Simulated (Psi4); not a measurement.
**BHLYP/aug-cc-pVDZ run of CH5N (methylamine)**

Aim: the vertical electron affinity of CH5N (methylamine) at BHLYP/aug-cc-pVDZ, from 2 runs. 

The calculation is run with Psi4 1.11.

8 further runs of the same task are left out: 8 that didn't finish.

**Experimental background.**

NIST CCCBDB quotes, for the gas: dipole moment 1.31 D.

The results are compared with them further down.

### 1 The structure to begin with

CH5N has 7 atoms, charge 0, and is taken as a singlet. SMILES: `CN`. Geometry: relaxed at PBE0-D4/def2-TZVP.

Bond lengths: C1–N2 1.453 Å, C1–H3 1.100 Å, C1–H4 1.092 Å, C1–H5 1.092 Å, N2–H6 1.012 Å, N2–H7 1.012 Å. Angles: C1–N2–H6 110.6°, C1–N2–H7 110.6°, N2–C1–H3 115.4°, N2–C1–H4 109.4°, N2–C1–H5 109.4°, H6–N2–H7 106.7°, H3–C1–H4 107.7°, H3–C1–H5 107.7°, H4–C1–H5 106.9°.

### 2 Energy and gradient at BHLYP/aug-cc-pVDZ

Input file job.dat:

```
memory 1600 MB

molecule system {
  C
  N 1 R2
  H 1 R3 2 A3
  H 1 R4 3 A4 2 D4
  H 1 R5 4 A5 3 D5
  H 2 R6 1 A6 5 D6
  H 2 R7 6 A7 1 D7

  R2 = 1.452965
  R3 = 1.099826
  A3 = 115.35561
  R4 = 1.092377
  A4 = 107.73623
  D4 = 122.46097
  R5 = 1.092331
  A5 = 106.94629
  D5 = -115.59514
  R6 = 1.011827
  A6 = 110.64771
  D6 = -179.34126
  R7 = 1.011904
  A7 = 106.74206
  D7 = 120.44871
  symmetry c1
}

set globals {
  puream               true
  e_convergence        1e-09
  d_convergence        1e-08
  scf_type             pk
  dft_radial_points    99
  dft_spherical_points 590
}

e_tot = gradient("bhhlyp/aug-cc-pVDZ")
print_variables()
```

The run is started by

```sh
psi4 job.dat job.out -n 1
```

job.out:

```text
[...]
  Running in c1 symmetry.
[...]
  Nuclear repulsion =   42.140878594563354
[...]
  Multiplicity = 1
[...]
  Nalpha       = 9
  Nbeta        = 9
[...]
    Number of basis functions: 91
[...]
   @RKS iter   1:   -95.57507530420588   -3.42140e-01   7.55464e-03 DIIS/ADIIS
[...]
   @RKS iter  10:   -95.80691295824279   -1.49214e-12   2.50122e-09 DIIS
[...]
    Orbital Energies [Eh]
    ---------------------
    Doubly Occupied:
       1A    -14.792024     2A    -10.607949     3A     -0.999795
       4A     -0.757832     5A     -0.565929     6A     -0.511776
       7A     -0.471047     8A     -0.431035     9A     -0.304795
[...]
  @RKS Final Energy:   -95.80691295824279
   => Energetics <=
    Nuclear Repulsion Energy =             42.1408785945633539
    One-Electron Energy =                -211.7140889101511334
    Two-Electron Energy =                  81.1329499220530863
    DFT Exchange-Correlation Energy =      -7.3666525647081063
    Empirical Dispersion Energy =           0.0000000000000000
    VV10 Nonlocal Energy =                  0.0000000000000000
    Total Energy =                        -95.8069129582427905
[...]
 Multipole Moments:
 ------------------------------------------------------------------------------------
     Multipole            Electronic (a.u.)      Nuclear  (a.u.)        Total (a.u.)
 ------------------------------------------------------------------------------------
 L = 1.  Multiply by 2.5417464519 to convert [e a0] to [Debye]
 Dipole X            :          0.0001056           -0.0001713           -0.0000657
 Dipole Y            :         -0.1911710            0.6973995            0.5062285
 Dipole Z            :          1.0253102           -1.1706393           -0.1453290
 Magnitude           :                                                    0.5266762
[...]
  -Total Gradient:
     Atom            X                  Y                   Z
    ------   -----------------  -----------------  -----------------
       1        0.000043976296     0.000700765097     0.003692921621
       2       -0.000062117770    -0.004622038972    -0.002067574549
       3       -0.000009845062     0.001186590516    -0.001618563942
       4       -0.000678150325    -0.000483357990    -0.000677075630
       5        0.000651881101    -0.000480451485    -0.000666301550
       6       -0.003114104814     0.001831518566     0.000660789841
       7        0.003168360619     0.001866981070     0.000675940799
[...]
```

It took 53 s on 1 thread of Intel Xeon at 2.50GHz (Skylake/Cascade Lake), shared host; peak memory 0.9 GiB.

### 3 The doublet anion, same level

Input file job.in:

```
memory 1600 mb

molecule {
  -1 2
  C     -0.473800    -0.138400    -0.281500
  N      0.801600     0.390900     0.170500
  H     -0.984400    -0.806400     0.427500
  H     -0.327200    -0.690700    -1.212500
  H     -1.150500     0.689300    -0.505500
  H      1.448000    -0.360600     0.373500
  H      0.686300     0.915800     1.027900
  units angstrom
  symmetry c1
  no_reorient
  no_com
}

set {
  basis                aug-cc-pVDZ
  reference            uks
  puream               true
  e_convergence        1e-09
  d_convergence        1e-08
  scf_type             pk
  dft_radial_points    99
  dft_spherical_points 590
  maxiter              100
}

E, wfn = gradient('bhhlyp', return_wfn=True)
oeprop(wfn, 'QUADRUPOLE', 'MAYER_INDICES', 'LOWDIN_CHARGES')
```

The run is started by

```sh
psi4 job.in job.out -n 1
```

job.out:

```text
[...]
  Running in c1 symmetry.
[...]
  Nuclear repulsion =   42.140878598199343
[...]
  Multiplicity = 2
[...]
  Nalpha       = 10
  Nbeta        = 9
[...]
    Number of basis functions: 91
[...]
   @UKS iter   1:   -95.32285644462669   -8.99209e-02   9.45636e-03 DIIS/ADIIS
[...]
   @UKS iter  17:   -95.77940223005501   -1.53477e-12   2.18191e-09 DIIS
[...]
   @S^2 Observed:                7.500844792E-01
[...]
    Orbital Energies [Eh]
    ---------------------
    Alpha Occupied:
       1A    -14.647906     2A    -10.465467     3A     -0.856706
       4A     -0.616978     5A     -0.422389     6A     -0.369721
       7A     -0.329744     8A     -0.289686     9A     -0.162638
      10A      0.051277
    Alpha Virtual:
      11A      0.111479    12A      0.115106    13A      0.125815
      14A      0.150359    15A      0.185569    16A      0.226201
      17A      0.227391    18A      0.236565    19A      0.248305
      20A      0.262899    21A      0.276270    22A      0.329071
      23A      0.347424    24A      0.354151    25A      0.367464
[...]
  @UKS Final Energy:   -95.77940223005501
   => Energetics <=
    Nuclear Repulsion Energy =             42.1408785981993432
    One-Electron Energy =                -214.2538660360348786
    Two-Electron Energy =                  83.7410203902543628
    DFT Exchange-Correlation Energy =      -7.4074351824738489
    Empirical Dispersion Energy =           0.0000000000000000
    VV10 Nonlocal Energy =                  0.0000000000000000
    Total Energy =                        -95.7794022300550125
[...]
  -Total Gradient:
     Atom            X                  Y                   Z
    ------   -----------------  -----------------  -----------------
       1        0.001412753806     0.000466877932     0.000842140495
       2       -0.000800251770    -0.000607813351     0.000100801533
       3       -0.001404411815    -0.000961729420     0.000217509121
       4       -0.000216105483     0.000576454575    -0.000094291921
       5        0.000289878953    -0.000253792007    -0.000514398895
       6        0.001279388557    -0.001154269567    -0.001088196555
       7       -0.000560940835     0.001934897929     0.000535578068
[...]
 Multipole Moments:
 ------------------------------------------------------------------------------------
     Multipole            Electronic (a.u.)      Nuclear  (a.u.)        Total (a.u.)
 ------------------------------------------------------------------------------------
 L = 1.  Multiply by 2.5417464519 to convert [e a0] to [Debye]
 Dipole X            :         -4.8199065            4.6120656           -0.2078409
 Dipole Y            :         -2.7736154            3.1242842            0.3506688
 Dipole Z            :         -0.1988412           -0.7267887           -0.9256299
 Magnitude           :                                                    1.0114134
 L = 2.  Multiply by 1.3450342976 to convert [e a0^2] to [Debye ang]
 Quadrupole XX       :        -70.5978014           38.6115017          -31.9862996
 Quadrupole XY       :        -11.6818444           10.4275232           -1.2543212
[...]
```

Wall time 2 min (1 thread of Intel Xeon at 2.50GHz (Skylake/Cascade Lake), shared host); peak memory 0.9 GiB.

### 4 Results

At BHLYP/aug-cc-pVDZ:

```
                                         quantity         value
                       singlet CH5N: total energy  -95.80691 Eh
                      singlet CH5N: dipole moment        1.34 D
                        singlet CH5N: HOMO energy      -8.29 eV
                        singlet CH5N: LUMO energy       0.19 eV
                      singlet CH5N: HOMO–LUMO gap       8.48 eV
           singlet CH5N: largest force on an atom    0.260 eV/Å
                      doublet anion: total energy  -95.77940 Eh
doublet anion: HOMO energy (highest over α and β)       1.40 eV
 doublet anion: LUMO energy (lowest over α and β)       2.98 eV
                              doublet anion: ⟨S²⟩         0.750
          doublet anion: largest force on an atom    0.107 eV/Å
vertical electron affinity (to the doublet anion)     -0.749 eV
```

In words: The anion lies 0.75 eV (17.3 kcal/mol) above the neutral: the electron isn't bound at this level, and such a value depends on the basis. The largest force (singlet CH5N) is 0.26 eV/Å: the shape isn't a stationary point for this species at this level. At BHLYP/aug-cc-pVDZ: The measured dipole moment is 1.31 D (NIST CCCBDB); the computed value is 0.03 D (2.2 %) too high. The HOMO (doublet anion) lies at positive energy, 1.40 eV; only total energies tell whether the electron is bound.
